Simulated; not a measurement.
# B2H (quartet): wave-function methods side by side at distance B1–H3 = 0.957 Å, 6-31G, part 2 of 2

Gaussian basis; 6-31G, core rule «outside noble gas», up to 2 orbitals frozen. Earlier steps stand in the parts before.

## 14. CASSCF and MRCISD+Q, 7 electrons in 9 orbitals

Input file in.yaml:

```yaml
crystal:
  periodic: [false, false, false]
  atoms:
    - {symbol: B, position_ang: [0.000000, 0.000000, 0.187809]}
    - {symbol: B, position_ang: [0.000000, 0.000000, -1.332618]}
    - {symbol: H, position_ang: [0.000000, 0.000000, 1.144809]}
basis:
  gaussian: {orbitals: 6-31G}
magnetization: {spin_polarized: false, initial_magnetization: 3}
correlation: {method: fic_mrcisd_q, electrons: outside_noble_gas, active_space: {window: {electrons: 7, orbitals: 9}, shells: [{species: B, l: s, shell: 2}, {species: B, l: p, shell: 2}, {species: H, l: s, shell: 1}]}}
```

Run with:

```
> dft run in.yaml --threads 1 --pin off --events-out ev --progress --plain --max-ram 2393MiB
```

The program printed, cut to the lines that bear on the results:

```text
Functional definition: HF
  name "HF"
  cite "Fock, Z. Phys. 61, 126 (1930) doi:10.1007/BF01340294"
  parent pbe
[...]
436 factors; integrals over basis functions are off by at most 1.3e-7 eV
[...]
mean field -1353.57951847 eV, -49.7431298148 hartree, gradient 1.4e-6 eV, S^2 3.750000; 0 other end points of the search recorded, 0 dependent functions left out
reference -1353.57951847 eV, -49.7431298148 hartree; 7, 4 occupied and 13, 16 virtual orbitals, 436 factors
state -1355.17311866 eV, -49.8016935413 hartree
contracted CI cycle   1: correlation 0.00000000 eV, 0.0000000000 hartree, residual 5.54e0 eV
contracted CI cycle   2: correlation -0.63534625 eV, -0.0233485439 hartree, residual 1.26e0 eV
contracted CI cycle   3: correlation -0.66372227 eV, -0.0243913437 hartree, residual 2.61e-1 eV
contracted CI cycle   4: correlation -0.66505057 eV, -0.0244401576 hartree, residual 6.04e-2 eV
contracted CI cycle   5: correlation -0.66510922 eV, -0.0244423129 hartree, residual 1.46e-2 eV
contracted CI cycle   6: correlation -0.66511258 eV, -0.0244424364 hartree, residual 3.41e-3 eV
contracted CI cycle   7: correlation -0.66511275 eV, -0.0244424427 hartree, residual 8.24e-4 eV
state -1355.17311866 eV, -49.8016935413 hartree; corrected -1355.84862062 eV, -49.8265177807 hartree
Total energy: -1355.84862062 eV, -49.8265177807 hartree
Checks for a lower state left out: starts, orbital_swaps
```

Wall time 6.5 s (1 thread of Intel Xeon at 2.50GHz, shared host); peak memory 0.33 GiB.

From the report: 1,184 determinants; active occupations 1.98, 1.97, 1.00, 0.98, 0.98, 0.03, 0.03, 0.02, 0.01.

## 15. CASSCF and NEVPT2, 7 electrons in 9 orbitals

Input file in.yaml:

```yaml
crystal:
  periodic: [false, false, false]
  atoms:
    - {symbol: B, position_ang: [0.000000, 0.000000, 0.187809]}
    - {symbol: B, position_ang: [0.000000, 0.000000, -1.332618]}
    - {symbol: H, position_ang: [0.000000, 0.000000, 1.144809]}
basis:
  gaussian: {orbitals: 6-31G}
magnetization: {spin_polarized: false, initial_magnetization: 3}
correlation: {method: sc_nevpt2, electrons: outside_noble_gas, active_space: {window: {electrons: 7, orbitals: 9}, shells: [{species: B, l: s, shell: 2}, {species: B, l: p, shell: 2}, {species: H, l: s, shell: 1}]}}
```

Same command.

The program printed:

```text
Functional definition: HF
  name "HF"
  cite "Fock, Z. Phys. 61, 126 (1930) doi:10.1007/BF01340294"
  parent pbe
  exchange = exact_x
  correlation = 0
436 factors; integrals over basis functions are off by at most 1.3e-7 eV
mean field evaluation 1: about -1352.1701 eV, gradient 1.0e1 eV
mean field evaluation 2: about -1352.1770 eV, gradient 1.0e1 eV
mean field evaluation 4: about -1353.5301 eV, gradient 1.3e0 eV
mean field evaluation 8: about -1353.5795 eV, gradient 1.1e-1 eV
mean field -1353.57951847 eV, -49.7431298148 hartree, gradient 1.4e-6 eV, S^2 3.750000; 0 other end points of the search recorded, 0 dependent functions left out
reference -1353.57951847 eV, -49.7431298148 hartree; 7, 4 occupied and 13, 16 virtual orbitals, 436 factors
state -1355.17311866 eV, -49.8016935413 hartree
state -1355.17311866 eV, -49.8016935413 hartree; corrected -1355.63651752 eV, -49.8187231356 hartree
Total energy: -1355.63651752 eV, -49.8187231356 hartree
Checks for a lower state left out: starts, orbital_swaps
```

Run time: 3.2 s. Hardware: 1 thread of Intel Xeon at 2.50GHz, shared host.

From the report: 1,184 determinants; active occupations 1.98, 1.97, 1.00, 0.98, 0.98, 0.03, 0.03, 0.02, 0.01.

## 16. Full CI

Input file in.yaml:

```yaml
crystal:
  periodic: [false, false, false]
  atoms:
    - {symbol: B, position_ang: [0.000000, 0.000000, 0.187809]}
    - {symbol: B, position_ang: [0.000000, 0.000000, -1.332618]}
    - {symbol: H, position_ang: [0.000000, 0.000000, 1.144809]}
basis:
  gaussian: {orbitals: 6-31G}
magnetization: {spin_polarized: false, initial_magnetization: 3}
correlation: {method: fci, electrons: outside_noble_gas}
```

Launched as before.

The program printed:

```text
Functional definition: HF
  name "HF"
  cite "Fock, Z. Phys. 61, 126 (1930) doi:10.1007/BF01340294"
  parent pbe
  exchange = exact_x
  correlation = 0
436 factors; integrals over basis functions are off by at most 1.3e-7 eV
mean field evaluation 1: about -1352.1701 eV, gradient 1.0e1 eV
mean field evaluation 2: about -1352.1770 eV, gradient 1.0e1 eV
mean field evaluation 4: about -1353.5301 eV, gradient 1.3e0 eV
mean field evaluation 8: about -1353.5795 eV, gradient 1.1e-1 eV
mean field -1353.57951847 eV, -49.7431298148 hartree, gradient 1.4e-6 eV, S^2 3.750000; 0 other end points of the search recorded, 0 dependent functions left out
mean field evaluation 16: about -1353.2816 eV, gradient 3.7e0 eV
2 core orbitals not correlated: weight in the atoms' cores, before any rotation towards them, 1.000 or more for the frozen orbitals, at most 0.000 for the correlated occupied ones
reference -1353.57951847 eV, -49.7431298148 hartree; 5, 2 occupied and 13, 16 virtual orbitals, 436 factors
state -1355.85403267 eV, -49.8267166697 hartree
Total energy: -1355.85403267 eV, -49.8267166697 hartree
```

Run time: 7 s. Hardware: 1 thread of Intel Xeon at 2.50GHz, shared host.

From the report: 331,072 determinants, symmetry A2.

## 17. How many determinants matter

Natural occupations of the FCI state about the gap (report; correlated orbitals 1 to 10): 1.975, 1.958, 0.994, 0.979, 0.979, 0.031, 0.031, 0.021, 0.010, 0.007. The count of effectively unpaired electrons, Σ n²(2 − n)², is 3.02; a single determinant of this spin has 3.

## 18. All levels against the top one

The yardstick is full CI for this spin, exact in this basis with these frozen cores. Rows without a time come out of other runs: HF, MP2 and CCSD of CCSD(T), CCSDT of CCSDT(Q), CASSCF and MRCISD of the multireference runs.

Differences are taken before rounding.

```tsv
method	energy from the lowest RHF (kJ/mol)	from FCI (kJ/mol)	time
RHF	0.0	+219.5	
UHF	-3.4	+216.1	
RMP2	-162.3	+57.2	
UMP2	-163.1	+56.4	
CISD	-208.0	+11.5	1.2 s
RCCSD	-212.7	+6.8	
UCCSD	-212.8	+6.7	
RCCSD(T)	-217.4	+2.1	0.51 s
UCCSD(T)	-217.4	+2.0	0.7 s
BCCD(T)	-217.3	+2.2	0.77 s
RCCSDT	-218.9	+0.5	
UCCSDT	-219.0	+0.5	
CISDTQ	-219.3	+0.2	7 s
RCCSDT(Q)	-219.3	+0.1	4.3 s
UCCSDT(Q)	-219.4	+0.1	3.3 s
RCCSDTQ	-219.4	0.0	29 s
UCCSDTQ	-219.5	0.0	26 s
CASSCF pair	-28.3	+191.2	
MRCISD pair	-208.0	+11.4	
MRCISD+Q pair	-218.3	+1.1	2.4 s
CASSCF valence	-153.8	+65.7	
NEVPT2 valence	-198.5	+21.0	3.2 s
MRCISD valence	-217.9	+1.5	
MRCISD+Q valence	-218.9	+0.5	6.5 s
FCI	-219.5	0	7 s
```

Among the levels timed on like hardware and quicker than the yardstick, those that no quicker one beats, quickest first: RCCSD(T) (0.51 s, +2.1 kJ/mol); UCCSD(T) (0.7 s, +2.0 kJ/mol); MRCISD+Q pair (2.4 s, +1.1 kJ/mol); UCCSDT(Q) (3.3 s, +0.1 kJ/mol).

Not comparable, so not listed: CASSCF and NEVPT2, 5 electrons in 5 orbitals (they don't share determinant, frozen orbitals or solution with the rows shown, or repeat one).

## 19. Outcome

The summary covers parts 1 to 2.

| quantity | value |
| --- | --- |
| FCI below the RHF energy | -2.2745 eV |
| RMP2 from FCI | +57.2 kJ/mol |
| UMP2 from FCI | +56.4 kJ/mol |
| RCCSD from FCI | +6.8 kJ/mol |
| RCCSD(T) from FCI | +2.1 kJ/mol |
| UCCSD(T) from FCI | +2.0 kJ/mol |
| RCCSDT(Q) from FCI | +0.1 kJ/mol |
| UCCSDT(Q) from FCI | +0.1 kJ/mol |
| MRCISD+Q pair from FCI | +1.1 kJ/mol |
| NEVPT2 valence from FCI | +21.0 kJ/mol |
| MRCISD+Q valence from FCI | +0.5 kJ/mol |
| levels within 1 kcal/mol (43 meV) | RCCSD(T), UCCSD(T), BCCD(T), RCCSDT, UCCSDT, CISDTQ, RCCSDT(Q), UCCSDT(Q), RCCSDTQ, UCCSDTQ, MRCISD+Q pair, MRCISD valence, MRCISD+Q valence |
| T1 diagnostic | 0.020 |
| effectively unpaired electrons | 3.02 |

In words: RCCSD(T) misses by +2.1 kJ/mol, 1.0 % of the correlation energy. One determinant dominates. Of the multireference levels listed MRCISD+Q valence comes nearest in total energy (+0.5 kJ/mol), which doesn't show that its space is the better one. These misses are within one basis, not against nature; the frozen cores of restricted and unrestricted runs differ, which can shift their rows.

UCCSDT(Q) reaches 0.1 kJ/mol from the reference in 3.3 s, where FCI took 7 s; the quickest level in the cost chart, RCCSD(T), takes 0.51 s and misses by 2.1 kJ/mol.
